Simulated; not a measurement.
# NS (doublet): SPW92, PBE, BLYP over a scan of the distance N1–S2, cc-pVDZ, part 2 of 3

Gaussian basis; cc-pVDZ, all electrons in the functionals. The steps go on from the part before.

**13. PBE, 1.173 Å**

in.yaml reads:

```yaml
crystal:
  periodic: [false, false, false]
  atoms:
    - {symbol: N, position_ang: [0.000000, 0.000000, 0.000000]}
    - {symbol: S, position_ang: [0.000000, 0.000000, 1.173000]}
basis:
  gaussian: {orbitals: cc-pVDZ}
magnetization: {spin_polarized: true, initial_magnetization: 1}
hamiltonian: {xc: {name: PBE}}
output: {orbitals: {seedname: orbitals}}
```

Launch:

```bash
$ dft run in.yaml --threads 1 --pin off --events-out ev --progress --plain --max-ram 2393MiB
```

The log of the run, shortened:

```text
Functional definition: PBE
  name "PBE"
  cite "Perdew, Burke & Ernzerhof, Phys. Rev. Lett. 77, 3865 (1996) doi:10.1103/PhysRevLett.77.3865"
  parent pbe
[...]
330 factors; integrals over basis functions are off by at most 9.2e-4 eV
[...]
mean field -12309.76044241 eV, -452.3753524033 hartree, gradient 2.6e-5 eV, S^2 0.751371; 1 other end points of the search recorded, 0 dependent functions left out
reference -12309.76045834 eV, -452.3753529886 hartree; 12, 11 occupied and 20, 21 virtual orbitals, 330 factors
Total energy: -12309.76045834 eV, -452.3753529886 hartree
```

Wall time 0.57 s (1 thread of Intel Xeon Platinum 8488C, shared host).

From the report: ⟨S²⟩ of the determinant 0.751 (pure doublet: 0.75).

**14. PBE, 1.321 Å**

in.yaml: that of step 13 with these lines changed.

```diff
@@ -4,3 +4,3 @@
     - {symbol: N, position_ang: [0.000000, 0.000000, 0.000000]}
-    - {symbol: S, position_ang: [0.000000, 0.000000, 1.173000]}
+    - {symbol: S, position_ang: [0.000000, 0.000000, 1.321000]}
 basis:
```

Same command.

The log of the run, shortened:

```text
Functional definition: PBE
  name "PBE"
  cite "Perdew, Burke & Ernzerhof, Phys. Rev. Lett. 77, 3865 (1996) doi:10.1103/PhysRevLett.77.3865"
  parent pbe
[...]
330 factors; integrals over basis functions are off by at most 1.4e-3 eV
[...]
mean field -12315.12291322 eV, -452.5724195707 hartree, gradient 2.7e-5 eV, S^2 0.751678; 1 other end points of the search recorded, 0 dependent functions left out
reference -12315.12292945 eV, -452.5724201671 hartree; 12, 11 occupied and 20, 21 virtual orbitals, 330 factors
Total energy: -12315.12292945 eV, -452.5724201671 hartree
```

It took 0.66 s on 1 thread of Intel Xeon Platinum 8488C, shared host.

From the report: ⟨S²⟩ of the determinant 0.752 (pure doublet: 0.75).

**15. PBE, 1.486 Å**

in.yaml: that of step 14 with these lines changed.

```diff
@@ -4,3 +4,3 @@
     - {symbol: N, position_ang: [0.000000, 0.000000, 0.000000]}
-    - {symbol: S, position_ang: [0.000000, 0.000000, 1.321000]}
+    - {symbol: S, position_ang: [0.000000, 0.000000, 1.485600]}
 basis:
```

The command is unchanged.

The log of the run, shortened:

```text
Functional definition: PBE
  name "PBE"
  cite "Perdew, Burke & Ernzerhof, Phys. Rev. Lett. 77, 3865 (1996) doi:10.1103/PhysRevLett.77.3865"
  parent pbe
[...]
330 factors; integrals over basis functions are off by at most 1.0e-3 eV
[...]
mean field -12316.84961854 eV, -452.6358748209 hartree, gradient 1.7e-5 eV, S^2 0.752524; 1 other end points of the search recorded, 0 dependent functions left out
reference -12316.84963525 eV, -452.6358754349 hartree; 12, 11 occupied and 20, 21 virtual orbitals, 330 factors
Total energy: -12316.84963525 eV, -452.6358754349 hartree
```

Run time: 0.72 s. Hardware: 1 thread of Intel Xeon Platinum 8488C, shared host.

From the report: ⟨S²⟩ of the determinant 0.753 (pure doublet: 0.75).

**16. PBE, 1.649 Å**

in.yaml: that of step 15 with these lines changed.

```diff
@@ -4,3 +4,3 @@
     - {symbol: N, position_ang: [0.000000, 0.000000, 0.000000]}
-    - {symbol: S, position_ang: [0.000000, 0.000000, 1.485600]}
+    - {symbol: S, position_ang: [0.000000, 0.000000, 1.649000]}
 basis:
```

Same command.

The log of the run, shortened:

```text
Functional definition: PBE
  name "PBE"
  cite "Perdew, Burke & Ernzerhof, Phys. Rev. Lett. 77, 3865 (1996) doi:10.1103/PhysRevLett.77.3865"
  parent pbe
[...]
332 factors; integrals over basis functions are off by at most 1.2e-3 eV
[...]
mean field -12316.66509911 eV, -452.6290938570 hartree, gradient 6.1e-6 eV, S^2 0.756753; 1 other end points of the search recorded, 0 dependent functions left out
reference -12316.66511593 eV, -452.6290944751 hartree; 12, 11 occupied and 20, 21 virtual orbitals, 332 factors
Total energy: -12316.66511593 eV, -452.6290944751 hartree
```

It took 0.72 s on 1 thread of Intel Xeon Platinum 8488C, shared host.

From the report: ⟨S²⟩ of the determinant 0.757 (pure doublet: 0.75).

From 1.486 Å: +17.8 kJ/mol.

**17. PBE, 1.831 Å**

in.yaml: that of step 16 with these lines changed.

```diff
@@ -4,3 +4,3 @@
     - {symbol: N, position_ang: [0.000000, 0.000000, 0.000000]}
-    - {symbol: S, position_ang: [0.000000, 0.000000, 1.649000]}
+    - {symbol: S, position_ang: [0.000000, 0.000000, 1.831000]}
 basis:
```

Same command.

The log of the run, shortened:

```text
Functional definition: PBE
  name "PBE"
  cite "Perdew, Burke & Ernzerhof, Phys. Rev. Lett. 77, 3865 (1996) doi:10.1103/PhysRevLett.77.3865"
  parent pbe
[...]
332 factors; integrals over basis functions are off by at most 1.4e-3 eV
[...]
mean field -12315.65988989 eV, -452.5921530994 hartree, gradient 2.1e-5 eV, S^2 0.823115; 6 other end points of the search recorded, 0 dependent functions left out
reference -12315.65990645 eV, -452.5921537079 hartree; 12, 11 occupied and 20, 21 virtual orbitals, 332 factors
Total energy: -12315.65990645 eV, -452.5921537079 hartree
```

Run time: 1.3 s. Hardware: 1 thread of Intel Xeon Platinum 8488C, shared host.

From the report: ⟨S²⟩ of the determinant 0.823 (pure doublet: 0.75).

From 1.486 Å: +114.8 kJ/mol.

**18. PBE, 2.003 Å**

in.yaml: that of step 17 with these lines changed.

```diff
@@ -4,3 +4,3 @@
     - {symbol: N, position_ang: [0.000000, 0.000000, 0.000000]}
-    - {symbol: S, position_ang: [0.000000, 0.000000, 1.831000]}
+    - {symbol: S, position_ang: [0.000000, 0.000000, 2.003000]}
 basis:
```

The command is unchanged.

The log of the run, shortened:

```text
Functional definition: PBE
  name "PBE"
  cite "Perdew, Burke & Ernzerhof, Phys. Rev. Lett. 77, 3865 (1996) doi:10.1103/PhysRevLett.77.3865"
  parent pbe
[...]
330 factors; integrals over basis functions are off by at most 1.2e-3 eV
[...]
mean field -12314.61784690 eV, -452.5538587256 hartree, gradient 2.1e-5 eV, S^2 1.188319; 9 other end points of the search recorded, 0 dependent functions left out
reference -12314.61786354 eV, -452.5538593374 hartree; 12, 11 occupied and 20, 21 virtual orbitals, 330 factors
Total energy: -12314.61786354 eV, -452.5538593374 hartree
```

Run time: 1.8 s. Hardware: 1 thread of Intel Xeon Platinum 8488C, shared host.

From the report: ⟨S²⟩ of the determinant 1.188 (pure doublet: 0.75).

From 1.486 Å: +215.3 kJ/mol.

**19. PBE, 2.400 Å**

in.yaml: that of step 18 with these lines changed.

```diff
@@ -4,3 +4,3 @@
     - {symbol: N, position_ang: [0.000000, 0.000000, 0.000000]}
-    - {symbol: S, position_ang: [0.000000, 0.000000, 2.003000]}
+    - {symbol: S, position_ang: [0.000000, 0.000000, 2.400000]}
 basis:
```

Launched as before.

The log of the run, shortened:

```text
Functional definition: PBE
  name "PBE"
  cite "Perdew, Burke & Ernzerhof, Phys. Rev. Lett. 77, 3865 (1996) doi:10.1103/PhysRevLett.77.3865"
  parent pbe
[...]
330 factors; integrals over basis functions are off by at most 7.0e-4 eV
[...]
mean field -12312.93492638 eV, -452.4920125376 hartree, gradient 2.5e-5 eV, S^2 1.836047; 13 other end points of the search recorded, 0 dependent functions left out
reference -12312.93494436 eV, -452.4920131982 hartree; 12, 11 occupied and 20, 21 virtual orbitals, 330 factors
Total energy: -12312.93494436 eV, -452.4920131982 hartree
```

Wall time 2.3 s (1 thread of Intel Xeon Platinum 8488C, shared host).

From the report: ⟨S²⟩ of the determinant 1.836 (pure doublet: 0.75). The determinant is far from a pure spin state, so its energy mixes those of several spin states (harmless only where they are near-degenerate, as at dissociation).

From 1.486 Å: +377.7 kJ/mol.

**20. PBE, 2.698 Å**

in.yaml: that of step 19 with these lines changed.

```diff
@@ -4,3 +4,3 @@
     - {symbol: N, position_ang: [0.000000, 0.000000, 0.000000]}
-    - {symbol: S, position_ang: [0.000000, 0.000000, 2.400000]}
+    - {symbol: S, position_ang: [0.000000, 0.000000, 2.698000]}
 basis:
```

The command is unchanged.

The log of the run, shortened:

```text
Functional definition: PBE
  name "PBE"
  cite "Perdew, Burke & Ernzerhof, Phys. Rev. Lett. 77, 3865 (1996) doi:10.1103/PhysRevLett.77.3865"
  parent pbe
[...]
332 factors; integrals over basis functions are off by at most 4.4e-4 eV
[...]
mean field -12312.29792095 eV, -452.4686030195 hartree, gradient 1.5e-5 eV, S^2 2.266196; 15 other end points of the search recorded, 0 dependent functions left out
reference -12312.29793983 eV, -452.4686037133 hartree; 12, 11 occupied and 20, 21 virtual orbitals, 332 factors
Total energy: -12312.29793983 eV, -452.4686037133 hartree
```

Wall time 2.8 s (1 thread of Intel Xeon Platinum 8488C, shared host).

From the report: ⟨S²⟩ of the determinant 2.266 (pure doublet: 0.75). The determinant is far from a pure spin state, so its energy mixes those of several spin states (harmless only where they are near-degenerate, as at dissociation).

From 1.486 Å: +439.2 kJ/mol.

**21. PBE, 3.312 Å**

in.yaml: that of step 20 with these lines changed.

```diff
@@ -4,3 +4,3 @@
     - {symbol: N, position_ang: [0.000000, 0.000000, 0.000000]}
-    - {symbol: S, position_ang: [0.000000, 0.000000, 2.698000]}
+    - {symbol: S, position_ang: [0.000000, 0.000000, 3.312000]}
 basis:
```

Same command.

The log of the run, shortened:

```text
Functional definition: PBE
  name "PBE"
  cite "Perdew, Burke & Ernzerhof, Phys. Rev. Lett. 77, 3865 (1996) doi:10.1103/PhysRevLett.77.3865"
  parent pbe
[...]
333 factors; integrals over basis functions are off by at most 1.2e-4 eV
[...]
mean field -12311.85470817 eV, -452.4523152503 hartree, gradient 8.4e-6 eV, S^2 2.659085; 9 other end points of the search recorded, 0 dependent functions left out
reference -12311.85472748 eV, -452.4523159600 hartree; 12, 11 occupied and 20, 21 virtual orbitals, 333 factors
Total energy: -12311.85472748 eV, -452.4523159600 hartree
```

Wall time 1.8 s (1 thread of Intel Xeon Platinum 8488C, shared host).

From the report: ⟨S²⟩ of the determinant 2.659 (pure doublet: 0.75). The determinant is far from a pure spin state, so its energy mixes those of several spin states (harmless only where they are near-degenerate, as at dissociation).

From 1.486 Å: +481.9 kJ/mol.

**22. PBE, 4.027 Å**

in.yaml: that of step 21 with these lines changed.

```diff
@@ -4,3 +4,3 @@
     - {symbol: N, position_ang: [0.000000, 0.000000, 0.000000]}
-    - {symbol: S, position_ang: [0.000000, 0.000000, 3.312000]}
+    - {symbol: S, position_ang: [0.000000, 0.000000, 4.027000]}
 basis:
```

The command is unchanged.

The log of the run, shortened:

```text
Functional definition: PBE
  name "PBE"
  cite "Perdew, Burke & Ernzerhof, Phys. Rev. Lett. 77, 3865 (1996) doi:10.1103/PhysRevLett.77.3865"
  parent pbe
[...]
329 factors; integrals over basis functions are off by at most 1.6e-4 eV
[...]
mean field -12311.74980828 eV, -452.4484602506 hartree, gradient 1.6e-6 eV, S^2 2.741538; 6 other end points of the search recorded, 0 dependent functions left out
reference -12311.74982893 eV, -452.4484610093 hartree; 12, 11 occupied and 20, 21 virtual orbitals, 329 factors
Total energy: -12311.74982893 eV, -452.4484610093 hartree
```

Run time: 1.9 s. Hardware: 1 thread of Intel Xeon Platinum 8488C, shared host.

From the report: ⟨S²⟩ of the determinant 2.742 (pure doublet: 0.75). The determinant is far from a pure spin state, so its energy mixes those of several spin states (harmless only where they are near-degenerate, as at dissociation).

From 1.486 Å: +492.1 kJ/mol.

**23. PBE, 5.166 Å**

in.yaml: that of step 22 with these lines changed.

```diff
@@ -4,3 +4,3 @@
     - {symbol: N, position_ang: [0.000000, 0.000000, 0.000000]}
-    - {symbol: S, position_ang: [0.000000, 0.000000, 4.027000]}
+    - {symbol: S, position_ang: [0.000000, 0.000000, 5.166000]}
 basis:
```

Same command.

The log of the run, shortened:

```text
Functional definition: PBE
  name "PBE"
  cite "Perdew, Burke & Ernzerhof, Phys. Rev. Lett. 77, 3865 (1996) doi:10.1103/PhysRevLett.77.3865"
  parent pbe
[...]
328 factors; integrals over basis functions are off by at most 1.2e-4 eV
[...]
mean field -12311.72764603 eV, -452.4476458029 hartree, gradient 9.4e-6 eV, S^2 2.753477; 4 other end points of the search recorded, 0 dependent functions left out
reference -12311.72767119 eV, -452.4476467275 hartree; 12, 11 occupied and 20, 21 virtual orbitals, 328 factors
Total energy: -12311.72767119 eV, -452.4476467275 hartree
```

It took 2.5 s on 1 thread of Intel Xeon Platinum 8488C, shared host.

From the report: ⟨S²⟩ of the determinant 2.753 (pure doublet: 0.75). The determinant is far from a pure spin state, so its energy mixes those of several spin states (harmless only where they are near-degenerate, as at dissociation).

From 1.486 Å: +494.2 kJ/mol.

**24. BLYP, 1.173 Å**

in.yaml reads:

```yaml
crystal:
  periodic: [false, false, false]
  atoms:
    - {symbol: N, position_ang: [0.000000, 0.000000, 0.000000]}
    - {symbol: S, position_ang: [0.000000, 0.000000, 1.173000]}
basis:
  gaussian: {orbitals: cc-pVDZ}
magnetization: {spin_polarized: true, initial_magnetization: 1}
hamiltonian: {xc: {name: BLYP}}
```

Launched as before.

The log of the run, shortened:

```text
Functional definition: BLYP
  name "BLYP"
  cite "Becke, Phys. Rev. A 38, 3098 (1988) doi:10.1103/PhysRevA.38.3098"
  cite "Lee, Yang & Parr, Phys. Rev. B 37, 785 (1988) doi:10.1103/PhysRevB.37.785"
[...]
330 factors; integrals over basis functions are off by at most 9.2e-4 eV
[...]
mean field -12315.84905157 eV, -452.5991046628 hartree, gradient 2.5e-5 eV, S^2 0.751365; 3 other end points of the search recorded, 0 dependent functions left out
reference -12315.84923174 eV, -452.5991112841 hartree; 12, 11 occupied and 20, 21 virtual orbitals, 330 factors
Total energy: -12315.84923174 eV, -452.5991112841 hartree
```

Wall time 0.54 s (1 thread of Intel Xeon Platinum 8488C, shared host).

From the report: ⟨S²⟩ of the determinant 0.751 (pure doublet: 0.75).

**25. BLYP, 1.321 Å**

in.yaml: that of step 24 with these lines changed.

```diff
@@ -4,3 +4,3 @@
     - {symbol: N, position_ang: [0.000000, 0.000000, 0.000000]}
-    - {symbol: S, position_ang: [0.000000, 0.000000, 1.173000]}
+    - {symbol: S, position_ang: [0.000000, 0.000000, 1.321000]}
 basis:
```

Launched as before.

The log of the run, shortened:

```text
Functional definition: BLYP
  name "BLYP"
  cite "Becke, Phys. Rev. A 38, 3098 (1988) doi:10.1103/PhysRevA.38.3098"
  cite "Lee, Yang & Parr, Phys. Rev. B 37, 785 (1988) doi:10.1103/PhysRevB.37.785"
[...]
330 factors; integrals over basis functions are off by at most 1.4e-3 eV
[...]
mean field -12321.21056833 eV, -452.7961367698 hartree, gradient 2.7e-5 eV, S^2 0.751724; 1 other end points of the search recorded, 0 dependent functions left out
reference -12321.21075245 eV, -452.7961435361 hartree; 12, 11 occupied and 20, 21 virtual orbitals, 330 factors
Total energy: -12321.21075245 eV, -452.7961435361 hartree
```

It took 0.66 s on 1 thread of Intel Xeon Platinum 8488C, shared host.

From the report: ⟨S²⟩ of the determinant 0.752 (pure doublet: 0.75).

(Part 2 of 3 ends here.)
